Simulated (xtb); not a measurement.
xtb input (GFN2-xTB):

```bash
xtb mol.xyz --gfn 2 --sp --chrg -1 --uhf 0
```
mol.xyz:
```
8

C      1.48923700     0.70079263     0.00925021
C     -0.03929376     0.78325927     0.00066342
S     -0.85165386    -0.85211429    -0.00580082
H     -0.35574310     1.36679086     0.87704767
H     -0.34577701     1.36877731    -0.87793506
H      1.96495899     1.69625100     0.01307846
H      1.82668773     0.14785365     0.88999214
H      1.83667574     0.14984447    -0.86885190
```

Output:

```
-----------------------------------------------------------
     |                   =====================                   |
     |                           x T B                           |
     |                   =====================                   |
     |                         S. Grimme                         |
     |          Mulliken Center for Theoretical Chemistry        |
     |                    University of Bonn                     |
      -----------------------------------------------------------

   xtb is free software: you can redistribute it and/or modify it under
   the terms of the GNU Lesser General Public License as published by
   the Free Software Foundation, either version 3 of the License, or
   (at your option) any later version.

   xtb is distributed in the hope that it will be useful,
   but WITHOUT ANY WARRANTY; without even the implied warranty of
   MERCHANTABILITY or FITNESS FOR A PARTICULAR PURPOSE.  See the
   GNU Lesser General Public License for more details.

   Cite this work as:
   * C. Bannwarth, E. Caldeweyher, S. Ehlert, A. Hansen, P. Pracht,
     J. Seibert, S. Spicher, S. Grimme, WIREs Comput. Mol. Sci., 2020, 11,
     e01493. DOI: 10.1002/wcms.1493

   for GFN2-xTB:
   * C. Bannwarth, S. Ehlert and S. Grimme., J. Chem. Theory Comput., 2019,
     15, 1652-1671. DOI: 10.1021/acs.jctc.8b01176
   for GFN1-xTB:
   * S. Grimme, C. Bannwarth, P. Shushkov, J. Chem. Theory Comput., 2017,
     13, 1989-2009. DOI: 10.1021/acs.jctc.7b00118
   for GFN0-xTB:
   * P. Pracht, E. Caldeweyher, S. Ehlert, S. Grimme, ChemRxiv, 2019, preprint.
     DOI: 10.26434/chemrxiv.8326202.v1
   for GFN-FF:
   * S. Spicher and S. Grimme, Angew. Chem. Int. Ed., 2020, 59, 15665-15673.
     DOI: 10.1002/anie.202004239

   for ALPB and GBSA implicit solvation:
   * S. Ehlert, M. Stahn, S. Spicher, S. Grimme, J. Chem. Theory Comput.,
     2021, 17, 4250-4261. DOI: 10.1021/acs.jctc.1c00471

   for ddCOSMO and CPCM-X implicit solvation:
   * M. Stahn, S. Ehlert, S. Grimme, J. Phys. Chem. A,
     2023, XX, XXXX-XXXX. DOI: 10.1021/acs.jpca.3c04382

   for DFT-D4:
   * E. Caldeweyher, C. Bannwarth and S. Grimme, J. Chem. Phys., 2017,
     147, 034112. DOI: 10.1063/1.4993215
   * E. Caldeweyher, S. Ehlert, A. Hansen, H. Neugebauer, S. Spicher,
     C. Bannwarth and S. Grimme, J. Chem. Phys., 2019, 150, 154122.
     DOI: 10.1063/1.5090222
   * E. Caldeweyher, J.-M. Mewes, S. Ehlert and S. Grimme, Phys. Chem. Chem. Phys.
     2020, 22, 8499-8512. DOI: 10.1039/D0CP00502A

   for sTDA-xTB:
   * S. Grimme and C. Bannwarth, J. Chem. Phys., 2016, 145, 054103.
     DOI: 10.1063/1.4959605

   in the mass-spec context:
   * V. Asgeirsson, C. Bauer and S. Grimme, Chem. Sci., 2017, 8, 4879.
[...]
 integral evaluation            ...        0 min,  0.000 sec ( 15.224%)
 iterations                     ...        0 min,  0.002 sec ( 52.446%)
 molecular gradient             ...        0 min,  0.001 sec ( 25.291%)
 printout                       ...        0 min,  0.000 sec (  3.239%)

         :::::::::::::::::::::::::::::::::::::::::::::::::::::
         ::                     SUMMARY                     ::
         :::::::::::::::::::::::::::::::::::::::::::::::::::::
         :: total energy             -10.267898529925 Eh    ::
         :: gradient norm              0.014498597798 Eh/a0 ::
         :: HOMO-LUMO gap              4.118969856564 eV    ::
         ::.................................................::
         :: SCC energy               -10.367723124562 Eh    ::
         :: -> isotropic ES            0.142238080845 Eh    ::
         :: -> anisotropic ES          0.005637739206 Eh    ::
         :: -> anisotropic XC          0.009044350406 Eh    ::
         :: -> dispersion             -0.004090430740 Eh    ::
         :: repulsion energy           0.099824594637 Eh    ::
         :: add. restraining           0.000000000000 Eh    ::
         :: total charge              -1.000000000000 e     ::
         :::::::::::::::::::::::::::::::::::::::::::::::::::::

           -------------------------------------------------
          |                Property Printout                |
           -------------------------------------------------

    * Orbital Energies and Occupations

         #    Occupation            Energy/Eh            Energy/eV
      -------------------------------------------------------------
         1        2.0000           -0.4431564             -12.0589
         2        2.0000           -0.4343841             -11.8202
         3        2.0000           -0.3891306             -10.5888
         4        2.0000           -0.3354832              -9.1290
         5        2.0000           -0.3309314              -9.0051
         6        2.0000           -0.2908728              -7.9151
         7        2.0000           -0.2742366              -7.4624
         8        2.0000           -0.2242614              -6.1025
         9        2.0000           -0.0938932              -2.5550
        10        2.0000           -0.0919054              -2.5009 (HOMO)
        11                          0.0594639               1.6181 (LUMO)
        12                          0.2170564               5.9064
        13                          0.2379164               6.4740
Note: The following floating-point exceptions are signalling: IEEE_DENORMAL
normal termination of xtb
        14                          0.2590129               7.0481
        15                          0.2615088               7.1160
        16                          0.3036054               8.2615
        17                          0.3178169               8.6482
        18                          0.3202338               8.7140
        19                          0.3548012               9.6546
        20                          0.4007732              10.9056
        21                          0.4416453              12.0178
        22                          0.5347072              14.5501
      -------------------------------------------------------------
                  HL-Gap            0.1513694 Eh            4.1190 eV
             Fermi-level           -0.0162207 Eh           -0.4414 eV

     #   Z          covCN         q      C6AA      α(0)
     1   6 C        3.767    -0.064    21.767     6.649
     2   6 C        3.790     0.072    19.383     6.270
     3  16 S        0.990    -0.906   182.893    22.874
     4   1 H        0.923    -0.045     3.960     3.112
     5   1 H        0.923    -0.045     3.960     3.112
     6   1 H        0.923    -0.032     3.681     3.000
     7   1 H        0.924     0.009     2.904     2.665
     8   1 H        0.924     0.009     2.904     2.665

 Mol. C6AA /au·bohr⁶  :       1012.551791
 Mol. C8AA /au·bohr⁸  :      30739.126165
 Mol. α(0) /au        :         50.348051

Wiberg/Mayer (AO) data.
largest (>0.10) Wiberg bond orders for each atom

 ---------------------------------------------------------------------------
     #   Z sym  total        # sym  WBO       # sym  WBO       # sym  WBO
 ---------------------------------------------------------------------------
     1   6 C    3.993 --     2 C    1.012     7 H    0.990     8 H    0.990
                             6 H    0.984
     2   6 C    3.981 --     3 S    1.012     1 C    1.012     5 H    0.978
                             4 H    0.978
     3  16 S    1.066 --     2 C    1.012
     4   1 H    0.998 --     2 C    0.978
     5   1 H    0.998 --     2 C    0.978
     6   1 H    0.999 --     1 C    0.984
     7   1 H    1.000 --     1 C    0.990
     8   1 H    1.000 --     1 C    0.990
 ---------------------------------------------------------------------------

Topologies differ in total number of bonds
Writing topology from bond orders to xtbtopo.mol

molecular dipole:
                 x           y           z       tot (Debye)
 q only:        1.275       1.153       0.009
   full:        1.627       1.747       0.011       6.069
molecular quadrupole (traceless):
                xx          xy          yy          xz          yz          zz
 q only:       -1.405      -4.208      -1.570      -0.030      -0.029       2.975
  q+dip:       -1.868      -5.947      -2.520      -0.042      -0.042       4.388
   full:       -1.822      -5.304      -1.882      -0.037      -0.036       3.704

           -------------------------------------------------
          | TOTAL ENERGY              -10.267898529925 Eh   |
          | GRADIENT NORM               0.014498597798 Eh/α |
          | HOMO-LUMO GAP               4.118969856564 eV   |
           -------------------------------------------------

------------------------------------------------------------------------
------------------------------------------------------------------------
 total:
 SCF:
```
